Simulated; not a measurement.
# C5H9N: one species, many methods

How much do the methods differ for C5H9N? The plan is to run it at one geometry with functionals of several rungs and with coupled cluster. The yardstick is the atomisation energy at the CCSD(T) limit.

Program: an electronic-structure code, Gaussian basis. Level of theory: functionals in def2-TZVPP, the program's frozen cores in correlated methods. These are calculated values, not measurements.

Levels to be run: LDA (SPW92), PBE-D4, revPBE-D4, BLYP-D4, r2SCAN-D4, B97M-V, PBE0-D4, B3LYP-D4, r2SCANh-D4, r2SCAN0-D4, HSE06-D4, BHLYP-D4, CAM-B3LYP-D4, LC-ωPBE, ωB97X-V, ωB97M-V, B2PLYP, PBE-QIDH; CCSD(T)/def2-SVP; CCSD(T)/def2-TZVPP; MP2/def2-QZVPP; extrapolation to the limit; RPA on PBE.

## (1) The relaxed structure

The geometry comes from an earlier relaxation with PBE0-D4 in a triple-zeta def2 set; it is a stationary point, not always the lowest conformer.

SMILES `CC(C)(C)C#N`, 15 atoms, charge 0, spin multiplicity 1.

Atoms are counted from 1 here; the program's logs count them from 0.

Bond lengths: C1–C2 1.531 Å, C1–H7 1.092 Å, C1–H8 1.091 Å, C1–H9 1.091 Å, C2–C3 1.531 Å, C2–C4 1.531 Å, C2–C5 1.466 Å, C3–H10 1.091 Å, C3–H11 1.092 Å, C3–H12 1.091 Å, C4–H13 1.091 Å, C4–H14 1.092 Å, C4–H15 1.091 Å, C5–N6 1.150 Å. Angles: C2–C1–H7 109.2°, C2–C1–H8 111.1°, C2–C1–H9 111.1°, H7–C1–H8 108.5°, H7–C1–H9 108.5°, H8–C1–H9 108.4°, C1–C2–C3 110.4°, C1–C2–C4 110.4°, C1–C2–C5 108.6°, C3–C2–C4 110.4°, C3–C2–C5 108.6°, C4–C2–C5 108.6°, C2–C3–H10 111.1°, C2–C3–H11 109.2°, C2–C3–H12 111.1°, H10–C3–H11 108.5°, H10–C3–H12 108.4°, H11–C3–H12 108.5° and more.

Coordinates:

```xyz
15

C    -0.5718   -0.5610    1.2494
C    -0.0594    0.1826    0.0129
C     1.4707    0.1504   -0.0323
C    -0.6432   -0.4351   -1.2606
C    -0.4945    1.5805    0.0955
N    -0.8356    2.6769    0.1607
H    -0.2538   -1.6049    1.1993
H    -1.6615   -0.5333    1.3006
H    -0.1732   -0.1214    2.1651
H     1.8492    0.6892   -0.9025
H     1.8073   -0.8871   -0.0939
H     1.8996    0.6008    0.8643
H    -0.2967    0.0954   -2.1489
H    -0.3250   -1.4777   -1.3336
H    -1.7340   -0.4064   -1.2466
```

## (2) LDA

This LDA is Slater exchange with PW92 correlation.

Contents of in.yaml:

```yaml
crystal:
  periodic: [false, false, false]
  atoms:
    - {symbol: C, position_ang: [-0.571816, -0.560970, 1.249363]}
    - {symbol: C, position_ang: [-0.059400, 0.182614, 0.012921]}
    - {symbol: C, position_ang: [1.470704, 0.150433, -0.032341]}
    - {symbol: C, position_ang: [-0.643240, -0.435132, -1.260584]}
    - {symbol: C, position_ang: [-0.494520, 1.580505, 0.095504]}
    - {symbol: N, position_ang: [-0.835630, 2.676936, 0.160660]}
    - {symbol: H, position_ang: [-0.253763, -1.604916, 1.199253]}
    - {symbol: H, position_ang: [-1.661450, -0.533278, 1.300621]}
    - {symbol: H, position_ang: [-0.173236, -0.121366, 2.165103]}
    - {symbol: H, position_ang: [1.849182, 0.689209, -0.902499]}
    - {symbol: H, position_ang: [1.807281, -0.887072, -0.093901]}
    - {symbol: H, position_ang: [1.899648, 0.600791, 0.864255]}
    - {symbol: H, position_ang: [-0.296654, 0.095415, -2.148894]}
    - {symbol: H, position_ang: [-0.325039, -1.477684, -1.333553]}
    - {symbol: H, position_ang: [-1.733965, -0.406386, -1.246606]}
basis:
  gaussian: {orbitals: def2-TZVPP}
hamiltonian: {xc: lda}
output: {orbitals: {seedname: orbitals}}
```

On the command line:

```sh
dft run in.yaml --threads 2 --pin off --events-out ev --progress --plain --max-ram 32768MiB --backend cuda --devices 0, --max-vram 18GiB
```

After this run come: PBE-D4 (GGA); revPBE-D4 (GGA); BLYP-D4 (GGA); r2SCAN-D4 (meta-GGA); B97M-V (meta-GGA); PBE0-D4 (hybrid); B3LYP-D4 (hybrid); r2SCANh-D4 (hybrid); r2SCAN0-D4 (hybrid); HSE06-D4 (hybrid); BHLYP-D4 (hybrid); CAM-B3LYP-D4 (range-separated); LC-ωPBE (range-separated); ωB97X-V (range-separated); ωB97M-V (range-separated); B2PLYP (double hybrid); PBE-QIDH (double hybrid); CCSD(T) in def2-SVP; CCSD(T) in def2-TZVPP; MP2 in def2-QZVPP; RPA on PBE orbitals.

**Question.** What will the summary of the whole plan be? Wanted: atomisation energy, CCSD(T)/CBS; farthest beyond LDA; mean size of error, GGA; mean size of error, meta-GGA; mean size of error, hybrid; mean size of error, range-separated; mean size of error, double hybrid; gap, smallest and largest; T1 diagnostic.

**Answer**, as computed:

| quantity | value |
| --- | --- |
| atomisation energy, CCSD(T)/CBS | 65.037 eV |
| functionals within 0.325 eV (0.5 %) | revPBE-D4, BLYP-D4, r2SCAN-D4, B97M-V, B3LYP-D4, r2SCANh-D4, LC-ωPBE, ωB97X-V, ωB97M-V, PBE-QIDH |
| farthest beyond LDA | BHLYP-D4 (-1.698 eV) |
| mean size of error, GGA | 0.653 eV |
| mean size of error, meta-GGA | 0.082 eV |
| mean size of error, hybrid | 0.672 eV |
| mean size of error, range-separated | 0.203 eV |
| mean size of error, double hybrid | 0.225 eV |
| gap, smallest and largest | 7.61 eV (BLYP-D4), 14.77 eV (LC-ωPBE) |
| T1 diagnostic | 0.0107 |
| triples share of the correlation energy | 4.3 % |

What this shows: The LDA atomisation energy is off by 9.095 eV (14 %): it overbinds. PBE-D4 is off by +1.673 eV. Double hybrids carry the basis error of their MP2 part in triple zeta, and no dispersion term here, so their miss is partly the set-up's. The rungs meta-GGA, range-separated, double hybrid miss on average by less than the doubt on the reference (0.325 eV), so they tie. The reference freezes the cores and leaves out relativity and excitations past (T), so misses under about 0.325 eV can't be ranked. Hartree-Fock recovers 74 % of the binding; the rest is correlation. CCSD(T) in def2-SVP is off by -2.437 eV, so the small basis spoils what the method gains. The gap grows from 7.6 to 14.8 eV across the functionals, mostly with the share of exact exchange. Against the measured enthalpy of formation, CCSD(T)/CBS is off by +0.177 eV and PBE-D4 by -1.496 eV. Left out at every level are anharmonicity, which would lower the calculated values a little, and the spin-orbit lowering of the C atoms, which would raise them a little; core-valence correlation, missing in the reference, would lower it.

**Sources of the measured values.**

CRC Handbook of Chemistry and Physics reports, for the gas of C5H9N at 298.15 K: enthalpy of formation -2.3 kJ/mol.

Timing: 23 of the runs behind this (inputs of 15 atoms) took 5.5 s to 5.7 min of wall time each (median 11 s), on one NVIDIA H100 GPU, with 2 threads of AMD EPYC 7R13. For example: revPBE-D4/def2-TZVPP single point, 5.5 s; r2SCAN0-D4/def2-TZVPP single point, 8.5 s; r2SCANh-D4/def2-TZVPP single point, 11 s; LC-wPBE/def2-TZVPP single point, 12 s; CCSD(T)/def2-TZVPP single point, 21 s; PBE0-D4/def2-TZVP vibrational analysis, 5.7 min. Each time covers all that its run computed. The hosts and some GPUs were shared with other jobs. The program was a development build.
